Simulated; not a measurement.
# CH₃+ (triplet): from Hartree-Fock to the top rungs at distance C1–H3 = 1.760 Å, cc-pVDZ

Aim: climb from Hartree-Fock through coupled cluster and multireference methods for CH₃+ (triplet) at one geometry and basis, and see what each rung misses.

The runs use an electronic-structure code, Gaussian basis; cc-pVDZ, core rule «outside noble gas», up to 1 orbitals frozen.

To be run: UHF; CCSD(T) on ROHF; CCSD(T) on UHF; BCCD(T) on ROHF; CISD; CCSDT(Q) on ROHF; CCSDT(Q) on UHF; CASSCF and MRCISD+Q, 4 electrons in 4 orbitals; CASSCF and NEVPT2, 4 electrons in 4 orbitals; CASSCF and MRCISD+Q, 6 electrons in 7 orbitals; CASSCF and NEVPT2, 6 electrons in 7 orbitals; Full CI.

14 further runs of the same task are left out: 11 that didn't finish, 3 set aside as unsound or not needed.

**1. The geometry**

The geometry derives from a PBE0/def2-TZVP stationary point (not a proven minimum). One bond is set to the value named and the two fragments are kept rigid.

4 atoms, charge 1, spin multiplicity 3.

Atoms are counted from 1 here; the program's logs count them from 0.

Bond lengths: C1–H2 1.170 Å, C1–H4 1.170 Å. Angles: H2–C1–H4 71.5°.

In the tables R marks a restricted open-shell determinant and U an unrestricted one; 'pair' is the active space of 4 electrons in 4 orbitals; 'valence' is the active space of 6 electrons in 7 orbitals; energies count from the table's Hartree-Fock row.

**2. UHF**

File in.yaml:

```yaml
crystal:
  periodic: [false, false, false]
  atoms:
    - {symbol: C, position_ang: [0.000000, 0.000000, 0.009391]}
    - {symbol: H, position_ang: [0.000000, 0.683459, -0.940644]}
    - {symbol: H, position_ang: [0.000000, 0.000000, 1.769391]}
    - {symbol: H, position_ang: [0.000000, -0.683459, -0.940644]}
basis:
  gaussian: {orbitals: cc-pVDZ}
total_charge: 1
magnetization: {spin_polarized: true, initial_magnetization: 2}
hamiltonian: {xc: hf}
output: {orbitals: {seedname: orbitals}}
```

The run is started by

```bash
$ dft run in.yaml --threads 1 --pin off --events-out ev --progress --plain --max-ram 2393MiB
```

Output:

```text
Functional definition: HF
  name "HF"
  cite "Fock, Z. Phys. 61, 126 (1930) doi:10.1007/BF01340294"
  parent pbe
  exchange = exact_x
  correlation = 0
263 factors; integrals over basis functions are off by at most 1.9e-3 eV
mean field evaluation 1: about -1059.5708 eV, gradient 1.3e1 eV
mean field evaluation 2: about -1059.5714 eV, gradient 1.3e1 eV
mean field evaluation 4: about -1060.9765 eV, gradient 1.9e0 eV
mean field evaluation 8: about -1061.3258 eV, gradient 3.4e-1 eV
mean field evaluation 16: about -1046.6205 eV, gradient 1.2e1 eV
mean field -1061.33266424 eV, -39.0032560138 hartree, gradient 1.4e-5 eV, S^2 2.355951; 0 other end points of the search recorded, 0 dependent functions left out
reference -1061.33266424 eV, -39.0032560138 hartree; 5, 3 occupied and 24, 26 virtual orbitals, 263 factors
Total energy: -1061.33266424 eV, -39.0032560138 hartree
```

Wall time 1.6 s (1 thread of Intel Xeon Platinum 8488C, shared host).

From the report: ⟨S²⟩ of the determinant 2.356 (pure triplet: 2.00).

**3. CCSD(T) on ROHF**

in.yaml: that of step 2 with these lines changed.

```diff
@@ -10,4 +10,3 @@
 total_charge: 1
-magnetization: {spin_polarized: true, initial_magnetization: 2}
-hamiltonian: {xc: hf}
-output: {orbitals: {seedname: orbitals}}
+magnetization: {spin_polarized: false, initial_magnetization: 2}
+correlation: {method: ccsd_t, electrons: outside_noble_gas}
```

Same command.

Output:

```text
Functional definition: HF
  name "HF"
  cite "Fock, Z. Phys. 61, 126 (1930) doi:10.1007/BF01340294"
  parent pbe
  exchange = exact_x
  correlation = 0
263 factors; integrals over basis functions are off by at most 1.9e-3 eV
mean field evaluation 1: about -1059.5781 eV, gradient 1.7e1 eV
mean field evaluation 2: about -1059.5787 eV, gradient 1.7e1 eV
mean field evaluation 4: about -1060.6833 eV, gradient 1.4e0 eV
mean field evaluation 8: about -1060.6952 eV, gradient 1.5e-4 eV
mean field evaluation 16: about -1060.6952 eV, gradient 8.4e-7 eV
mean field evaluation 32: about -1058.9787 eV, gradient 3.0e-2 eV
mean field -1060.69524847 eV, -38.9798314161 hartree, gradient 8.4e-7 eV, S^2 2.000000; 3 other end points of the search recorded, 0 dependent functions left out
mean field evaluation 64: about -1061.3326 eV, gradient 4.4e-2 eV
determinant -1060.69524847 eV, -38.9798314161 hartree, with singles and doubles -1064.64278151 eV, -39.1249005799 hartree
determinant -1058.97874011 eV, -38.9167508974 hartree, with singles and doubles -1062.54295316 eV, -39.0477333113 hartree
determinant -1058.75647178 eV, -38.9085826870 hartree, with singles and doubles -1061.78425182 eV, -39.0198515511 hartree
determinant -1057.85670776 eV, -38.8755169690 hartree, with singles and doubles -1061.32472892 eV, -39.0029643959 hartree
1 core orbitals not correlated: weight in the atoms' cores, before any rotation towards them, 1.000 or more for the frozen orbitals, at most 0.000 for the correlated occupied ones
reference -1060.69524847 eV, -38.9798314161 hartree; 4, 2 occupied and 24, 26 virtual orbitals, 263 factors
second order -3.00810350 eV of doubles, -0.12379277 eV of singles
cycle   1  -3.94816428 eV  change   -6.3e-4 eV  update   1.7e-3
cycle   2  -3.94930014 eV  change   -1.1e-3 eV  update   1.3e-3
cycle   3  -3.94995661 eV  change   -6.6e-4 eV  update   6.3e-4
cycle   4  -3.95005167 eV  change   -9.5e-5 eV  update   2.7e-4
cycle   5  -3.95027166 eV  change   -2.2e-4 eV  update   5.3e-5
cycle   6  -3.95029472 eV  change   -2.3e-5 eV  update   1.1e-5
cycle   7  -3.95028377 eV  change    1.1e-5 eV  update   5.8e-6
cycle   8  -3.95027116 eV  change    1.3e-5 eV  update   2.3e-6
cycle   9  -3.95027022 eV  change    9.4e-7 eV  update   5.7e-7
perturbative correction -0.09876857 eV, -0.0036296781 hartree
Total energy: -1064.74428726 eV, -39.1286308472 hartree
```

Wall time 1.4 s (1 thread of Intel Xeon Platinum 8488C, shared host).

From the report: correlation -4.0490 eV; T1 0.046; largest double amplitude 0.14.

**4. CCSD(T) on UHF**

in.yaml: that of step 3 with these lines changed.

```diff
@@ -10,3 +10,3 @@
 total_charge: 1
-magnetization: {spin_polarized: false, initial_magnetization: 2}
+magnetization: {spin_polarized: true, initial_magnetization: 2}
 correlation: {method: ccsd_t, electrons: outside_noble_gas}
```

Launched as before.

Output:

```text
Functional definition: HF
  name "HF"
  cite "Fock, Z. Phys. 61, 126 (1930) doi:10.1007/BF01340294"
  parent pbe
  exchange = exact_x
  correlation = 0
263 factors; integrals over basis functions are off by at most 1.9e-3 eV
mean field evaluation 1: about -1059.5708 eV, gradient 1.3e1 eV
mean field evaluation 2: about -1059.5714 eV, gradient 1.3e1 eV
mean field evaluation 4: about -1060.9765 eV, gradient 1.9e0 eV
mean field evaluation 8: about -1061.3258 eV, gradient 3.4e-1 eV
mean field evaluation 16: about -1060.8063 eV, gradient 4.5e0 eV
mean field evaluation 32: about -1058.2892 eV, gradient 1.8e0 eV
mean field evaluation 64: about -1058.8345 eV, gradient 1.1e-3 eV
mean field evaluation 96: about -1058.9037 eV, gradient 4.1e-1 eV
mean field evaluation 128: about -1058.8438 eV, gradient 2.4e-1 eV
mean field -1061.33266424 eV, -39.0032560138 hartree, gradient 1.8e-6 eV, S^2 2.355951; 5 other end points of the search recorded, 0 dependent functions left out
determinant -1061.33266424 eV, -39.0032560138 hartree, with singles and doubles -1064.64442622 eV, -39.1249610218 hartree
determinant -1059.10764679 eV, -38.9214881305 hartree, with singles and doubles -1062.54443025 eV, -39.0477875932 hartree
determinant -1058.83445483 eV, -38.9114485113 hartree, with singles and doubles -1061.78552525 eV, -39.0198983488 hartree
determinant -1058.01181380 eV, -38.8812170109 hartree, with singles and doubles -1061.32764432 eV, -39.0030715351 hartree
1 core orbitals not correlated: weight in the atoms' cores, before any rotation towards them, 1.000 or more for the frozen orbitals, at most 0.000 for the correlated occupied ones
reference -1061.33266424 eV, -39.0032560138 hartree; 4, 2 occupied and 24, 26 virtual orbitals, 263 factors
second order -2.42703082 eV of doubles, -0.00000000 eV of singles
cycle   1  -3.31301338 eV  change   -1.3e-3 eV  update   3.3e-3
cycle   2  -3.31674912 eV  change   -3.7e-3 eV  update   2.7e-3
cycle   3  -3.31927034 eV  change   -2.5e-3 eV  update   1.3e-3
cycle   4  -3.32146828 eV  change   -2.2e-3 eV  update   7.1e-4
cycle   5  -3.32359514 eV  change   -2.1e-3 eV  update   3.2e-4
cycle   6  -3.32422247 eV  change   -6.3e-4 eV  update   7.5e-5
cycle   7  -3.32430120 eV  change   -7.9e-5 eV  update   1.9e-5
cycle   8  -3.32429190 eV  change    9.3e-6 eV  update   6.5e-6
cycle   9  -3.32429039 eV  change    1.5e-6 eV  update   1.5e-6
perturbative correction -0.08423753 eV, -0.0030956720 hartree
Total energy: -1064.74119216 eV, -39.1285171044 hartree
```

Run time: 0.69 s. Hardware: 1 thread of Intel Xeon Platinum 8488C, shared host.

From the report: ⟨S²⟩ of the determinant 2.356 (pure triplet: 2.00); correlation -3.4085 eV; T1 0.064; largest double amplitude 0.14.

**5. BCCD(T) on ROHF**

in.yaml: that of step 4 with these lines changed.

```diff
@@ -10,3 +10,3 @@
 total_charge: 1
-magnetization: {spin_polarized: true, initial_magnetization: 2}
-correlation: {method: ccsd_t, electrons: outside_noble_gas}
+magnetization: {spin_polarized: false, initial_magnetization: 2}
+correlation: {method: bccd_t, electrons: outside_noble_gas}
```

The command is unchanged.

Output:

```text
Functional definition: HF
  name "HF"
  cite "Fock, Z. Phys. 61, 126 (1930) doi:10.1007/BF01340294"
  parent pbe
  exchange = exact_x
  correlation = 0
263 factors; integrals over basis functions are off by at most 1.9e-3 eV
mean field evaluation 1: about -1059.5781 eV, gradient 1.7e1 eV
mean field evaluation 2: about -1059.5787 eV, gradient 1.7e1 eV
mean field evaluation 4: about -1060.6833 eV, gradient 1.4e0 eV
mean field evaluation 8: about -1060.6952 eV, gradient 1.5e-4 eV
mean field evaluation 16: about -1060.6952 eV, gradient 8.4e-7 eV
mean field evaluation 32: about -1058.9787 eV, gradient 3.0e-2 eV
mean field -1060.69524847 eV, -38.9798314161 hartree, gradient 8.4e-7 eV, S^2 2.000000; 3 other end points of the search recorded, 0 dependent functions left out
mean field evaluation 64: about -1061.3326 eV, gradient 4.4e-2 eV
determinant -1060.69524847 eV, -38.9798314161 hartree, with singles and doubles -1064.64278151 eV, -39.1249005799 hartree
determinant -1058.97874011 eV, -38.9167508974 hartree, with singles and doubles -1062.54295316 eV, -39.0477333113 hartree
determinant -1058.75647178 eV, -38.9085826870 hartree, with singles and doubles -1061.78425182 eV, -39.0198515511 hartree
determinant -1057.85670776 eV, -38.8755169690 hartree, with singles and doubles -1061.32472892 eV, -39.0029643959 hartree
1 core orbitals not correlated: weight in the atoms' cores, before any rotation towards them, 1.000 or more for the frozen orbitals, at most 0.000 for the correlated occupied ones
reference -1060.69524847 eV, -38.9798314161 hartree; 4, 2 occupied and 24, 26 virtual orbitals, 263 factors
second order -3.00810350 eV of doubles, -0.12379277 eV of singles
cycle   1  -3.96368861 eV  change   -1.6e-2 eV  update   1.2e-2
cycle   2  -3.96124705 eV  change    2.4e-3 eV  update   6.5e-3
cycle   3  -3.95971460 eV  change    1.5e-3 eV  update   4.5e-3
cycle   4  -3.95855033 eV  change    1.2e-3 eV  update   1.7e-3
cycle   5  -3.95842686 eV  change    1.2e-4 eV  update   6.3e-4
cycle   6  -3.95815289 eV  change    2.7e-4 eV  update   3.3e-4
cycle   7  -3.95789444 eV  change    2.6e-4 eV  update   2.0e-4
cycle   8  -3.95762839 eV  change    2.7e-4 eV  update   9.3e-5
cycle   9  -3.95751057 eV  change    1.2e-4 eV  update   3.3e-5
cycle  10  -3.95749663 eV  change    1.4e-5 eV  update   8.0e-6
cycle  11  -3.95749577 eV  change    8.6e-7 eV  update   2.2e-6
perturbative correction -0.09171200 eV, -0.0033703537 hartree
Total energy: -1064.74445623 eV, -39.1286370567 hartree
```

Wall time 0.75 s (1 thread of Intel Xeon Platinum 8488C, shared host).

From the report: correlation -4.0492 eV; largest double amplitude 0.14.

**6. CISD**

in.yaml: that of step 5 with these lines changed.

```diff
@@ -11,2 +11,2 @@
 magnetization: {spin_polarized: false, initial_magnetization: 2}
-correlation: {method: bccd_t, electrons: outside_noble_gas}
+correlation: {active_space: {ras: {orbitals: [2, 2, 24], electrons: 6, max_holes: 2, max_particles: 2}, fixed_orbitals: true}}
```

Launched as before.

Output:

```text
Functional definition: HF
  name "HF"
  cite "Fock, Z. Phys. 61, 126 (1930) doi:10.1007/BF01340294"
  parent pbe
  exchange = exact_x
  correlation = 0
263 factors; integrals over basis functions are off by at most 1.9e-3 eV
mean field evaluation 1: about -1059.5781 eV, gradient 1.7e1 eV
mean field evaluation 2: about -1059.5787 eV, gradient 1.7e1 eV
mean field evaluation 4: about -1060.6833 eV, gradient 1.4e0 eV
mean field evaluation 8: about -1060.6952 eV, gradient 1.5e-4 eV
mean field -1060.69524847 eV, -38.9798314161 hartree, gradient 8.4e-7 eV, S^2 2.000000; 0 other end points of the search recorded, 0 dependent functions left out
reference -1060.69524847 eV, -38.9798314161 hartree; 5, 3 occupied and 24, 26 virtual orbitals, 263 factors
state -1064.49641078 eV, -39.1195215547 hartree
Total energy: -1064.49641078 eV, -39.1195215547 hartree
```

Run time: 0.48 s. Hardware: 1 thread of Intel Xeon Platinum 8488C, shared host.

From the report: 5,994 determinants.

**7. CCSDT(Q) on ROHF**

in.yaml: that of step 6 with these lines changed.

```diff
@@ -11,2 +11,2 @@
 magnetization: {spin_polarized: false, initial_magnetization: 2}
-correlation: {active_space: {ras: {orbitals: [2, 2, 24], electrons: 6, max_holes: 2, max_particles: 2}, fixed_orbitals: true}}
+correlation: {method: ccsdt_q, electrons: outside_noble_gas}
```

The command is unchanged.

Output:

```text
Functional definition: HF
  name "HF"
  cite "Fock, Z. Phys. 61, 126 (1930) doi:10.1007/BF01340294"
  parent pbe
  exchange = exact_x
  correlation = 0
514 factors; integrals over basis functions are off by at most 2.4e-7 eV
mean field evaluation 1: about -1059.5781 eV, gradient 1.7e1 eV
mean field evaluation 2: about -1059.5787 eV, gradient 1.7e1 eV
mean field evaluation 4: about -1060.6833 eV, gradient 1.4e0 eV
mean field evaluation 8: about -1060.6953 eV, gradient 1.5e-4 eV
mean field evaluation 16: about -1060.6953 eV, gradient 8.5e-7 eV
mean field evaluation 32: about -1058.9787 eV, gradient 3.0e-2 eV
mean field -1060.69525543 eV, -38.9798316719 hartree, gradient 8.5e-7 eV, S^2 2.000000; 3 other end points of the search recorded, 0 dependent functions left out
mean field evaluation 64: about -1061.3141 eV, gradient 7.2e-1 eV
determinant -1060.69525543 eV, -38.9798316719 hartree, with singles and doubles -1064.64278778 eV, -39.1249008101 hartree
determinant -1058.97875150 eV, -38.9167513161 hartree, with singles and doubles -1062.54295710 eV, -39.0477334560 hartree
determinant -1058.75648615 eV, -38.9085832150 hartree, with singles and doubles -1061.78425955 eV, -39.0198518353 hartree
determinant -1057.85671796 eV, -38.8755173442 hartree, with singles and doubles -1061.32473929 eV, -39.0029647771 hartree
1 core orbitals not correlated: weight in the atoms' cores, before any rotation towards them, 1.000 or more for the frozen orbitals, at most 0.000 for the correlated occupied ones
reference -1060.69525543 eV, -38.9798316719 hartree; 4, 2 occupied and 24, 26 virtual orbitals, 514 factors
second order -3.00811799 eV of doubles, -0.12379297 eV of singles
cycle   1  -3.64292416 eV  change   -5.1e-1 eV  update   6.9e-2
cycle   2  -4.03815810 eV  change   -4.0e-1 eV  update   3.8e-2
cycle   3  -4.05105197 eV  change   -1.3e-2 eV  update   1.6e-2
cycle   4  -4.05838483 eV  change   -7.3e-3 eV  update   9.1e-3
cycle   5  -4.06508145 eV  change   -6.7e-3 eV  update   5.1e-3
cycle   6  -4.06589658 eV  change   -8.2e-4 eV  update   3.5e-3
cycle   7  -4.07069310 eV  change   -4.8e-3 eV  update   2.2e-3
cycle   8  -4.07358428 eV  change   -2.9e-3 eV  update   1.0e-3
cycle   9  -4.07328585 eV  change    3.0e-4 eV  update   4.3e-4
cycle  10  -4.07353971 eV  change   -2.5e-4 eV  update   1.1e-4
cycle  11  -4.07359424 eV  change   -5.5e-5 eV  update   4.1e-5
cycle  12  -4.07359297 eV  change    1.3e-6 eV  update   1.5e-5
cycle  13  -4.07358446 eV  change    8.5e-6 eV  update   7.5e-6
cycle  14  -4.07357859 eV  change    5.9e-6 eV  update   3.6e-6
cycle  15  -4.07357989 eV  change   -1.3e-6 eV  update   2.1e-6
cycle  16  -4.07358230 eV  change   -2.4e-6 eV  update   1.1e-6
cycle  17  -4.07358248 eV  change   -1.7e-7 eV  update   5.8e-7
cycle  18  -4.07358199 eV  change    4.8e-7 eV  update   3.3e-7
cycle  19  -4.07358157 eV  change    4.2e-7 eV  update   2.1e-7
cycle  20  -4.07358138 eV  change    1.9e-7 eV  update   1.1e-7
perturbative correction -0.00533860 eV, -0.0001961898 hartree
Total energy: -1064.77417541 eV, -39.1297292163 hartree
```

Wall time 3 s (1 thread of Intel Xeon Platinum 8488C, shared host).

From the report: correlation -4.0789 eV; T1 0.045; largest double amplitude 0.15.

**8. CCSDT(Q) on UHF**

in.yaml: that of step 7 with these lines changed.

```diff
@@ -10,3 +10,3 @@
 total_charge: 1
-magnetization: {spin_polarized: false, initial_magnetization: 2}
+magnetization: {spin_polarized: true, initial_magnetization: 2}
 correlation: {method: ccsdt_q, electrons: outside_noble_gas}
```

Same command.

Output:

```text
Functional definition: HF
  name "HF"
  cite "Fock, Z. Phys. 61, 126 (1930) doi:10.1007/BF01340294"
  parent pbe
  exchange = exact_x
  correlation = 0
514 factors; integrals over basis functions are off by at most 2.4e-7 eV
mean field evaluation 1: about -1059.5708 eV, gradient 1.3e1 eV
mean field evaluation 2: about -1059.5714 eV, gradient 1.3e1 eV
mean field evaluation 4: about -1060.9765 eV, gradient 1.9e0 eV
mean field evaluation 8: about -1061.3258 eV, gradient 3.4e-1 eV
mean field evaluation 16: about -1060.8063 eV, gradient 4.5e0 eV
mean field evaluation 32: about -1058.2893 eV, gradient 1.8e0 eV
mean field evaluation 64: about -1058.8345 eV, gradient 1.1e-3 eV
mean field evaluation 96: about -1058.9038 eV, gradient 4.1e-1 eV
mean field evaluation 128: about -1058.8439 eV, gradient 2.4e-1 eV
mean field evaluation 160: about -1058.8345 eV, gradient 2.0e-4 eV
mean field -1061.33267630 eV, -39.0032564567 hartree, gradient 1.7e-6 eV, S^2 2.355953; 5 other end points of the search recorded, 0 dependent functions left out
determinant -1061.33267630 eV, -39.0032564567 hartree, with singles and doubles -1064.64443142 eV, -39.1249612128 hartree
determinant -1059.10765866 eV, -38.9214885667 hartree, with singles and doubles -1062.54443462 eV, -39.0477877538 hartree
determinant -1058.83446993 eV, -38.9114490663 hartree, with singles and doubles -1061.78553302 eV, -39.0198986343 hartree
determinant -1058.01182406 eV, -38.8812173880 hartree, with singles and doubles -1061.32765446 eV, -39.0030719077 hartree
1 core orbitals not correlated: weight in the atoms' cores, before any rotation towards them, 1.000 or more for the frozen orbitals, at most 0.000 for the correlated occupied ones
reference -1061.33267630 eV, -39.0032564567 hartree; 4, 2 occupied and 24, 26 virtual orbitals, 514 factors
second order -2.42703199 eV of doubles, -0.00000000 eV of singles
cycle   1  -2.85355054 eV  change   -4.3e-1 eV  update   6.5e-2
cycle   2  -3.22428627 eV  change   -3.7e-1 eV  update   4.4e-2
cycle   3  -3.33653934 eV  change   -1.1e-1 eV  update   2.8e-2
cycle   4  -3.39292585 eV  change   -5.6e-2 eV  update   1.5e-2
cycle   5  -3.40931745 eV  change   -1.6e-2 eV  update   8.4e-3
cycle   6  -3.42554225 eV  change   -1.6e-2 eV  update   5.4e-3
cycle   7  -3.43703494 eV  change   -1.1e-2 eV  update   3.4e-3
cycle   8  -3.43728861 eV  change   -2.5e-4 eV  update   1.2e-3
cycle   9  -3.43781596 eV  change   -5.3e-4 eV  update   4.0e-4
cycle  10  -3.43793548 eV  change   -1.2e-4 eV  update   1.5e-4
cycle  11  -3.43798009 eV  change   -4.5e-5 eV  update   7.5e-5
cycle  12  -3.43797679 eV  change    3.3e-6 eV  update   4.4e-5
cycle  13  -3.43796054 eV  change    1.6e-5 eV  update   2.5e-5
cycle  14  -3.43794773 eV  change    1.3e-5 eV  update   1.3e-5
cycle  15  -3.43793468 eV  change    1.3e-5 eV  update   6.3e-6
cycle  16  -3.43792847 eV  change    6.2e-6 eV  update   2.5e-6
cycle  17  -3.43792615 eV  change    2.3e-6 eV  update   1.2e-6
cycle  18  -3.43792573 eV  change    4.2e-7 eV  update   6.4e-7
cycle  19  -3.43792594 eV  change   -2.1e-7 eV  update   3.6e-7
perturbative correction -0.00445420 eV, -0.0001636887 hartree
Total energy: -1064.77505643 eV, -39.1297615934 hartree
```

Run time: 3 s. Hardware: 1 thread of Intel Xeon Platinum 8488C, shared host.

From the report: ⟨S²⟩ of the determinant 2.356 (pure triplet: 2.00); correlation -3.4424 eV; T1 0.067; largest double amplitude 0.15.

**9. CASSCF and MRCISD+Q, 4 electrons in 4 orbitals**

in.yaml: that of step 8 with these lines changed.

```diff
@@ -10,3 +10,3 @@
 total_charge: 1
-magnetization: {spin_polarized: true, initial_magnetization: 2}
-correlation: {method: ccsdt_q, electrons: outside_noble_gas}
+magnetization: {spin_polarized: false, initial_magnetization: 2}
+correlation: {method: fic_mrcisd_q, electrons: outside_noble_gas, active_space: {window: {electrons: 4, orbitals: 4}}}
```

The command is unchanged.

Output:

```text
Functional definition: HF
  name "HF"
  cite "Fock, Z. Phys. 61, 126 (1930) doi:10.1007/BF01340294"
  parent pbe
  exchange = exact_x
  correlation = 0
263 factors; integrals over basis functions are off by at most 1.9e-3 eV
mean field evaluation 1: about -1059.5781 eV, gradient 1.7e1 eV
mean field evaluation 2: about -1059.5787 eV, gradient 1.7e1 eV
mean field evaluation 4: about -1060.6833 eV, gradient 1.4e0 eV
mean field evaluation 8: about -1060.6952 eV, gradient 1.5e-4 eV
mean field -1060.69524847 eV, -38.9798314161 hartree, gradient 8.4e-7 eV, S^2 2.000000; 0 other end points of the search recorded, 0 dependent functions left out
reference -1060.69524847 eV, -38.9798314161 hartree; 5, 3 occupied and 24, 26 virtual orbitals, 263 factors
state -1061.93583398 eV, -39.0254220927 hartree
contracted CI cycle   1: correlation 0.00000000 eV, 0.0000000000 hartree, residual 1.35e1 eV
contracted CI cycle   2: correlation -2.60507834 eV, -0.0957348631 hartree, residual 2.14e0 eV
contracted CI cycle   3: correlation -2.68295500 eV, -0.0985967777 hartree, residual 5.19e-1 eV
contracted CI cycle   4: correlation -2.68762535 eV, -0.0987684101 hartree, residual 1.27e-1 eV
contracted CI cycle   5: correlation -2.68790644 eV, -0.0987787398 hartree, residual 3.94e-2 eV
contracted CI cycle   6: correlation -2.68793552 eV, -0.0987798083 hartree, residual 1.36e-2 eV
contracted CI cycle   7: correlation -2.68793899 eV, -0.0987799360 hartree, residual 3.96e-3 eV
contracted CI cycle   8: correlation -2.68793926 eV, -0.0987799459 hartree, residual 1.05e-3 eV
state -1061.93583398 eV, -39.0254220927 hartree; corrected -1064.74998295 eV, -39.1288401598 hartree
Total energy: -1064.74998295 eV, -39.1288401598 hartree
```

Run time: 0.39 s. Hardware: 1 thread of Intel Xeon Platinum 8488C, shared host.

From the report: 10 determinants; active occupations 1.85, 1.00, 1.00, 0.15.

(Part 1 of 2 ends here.)
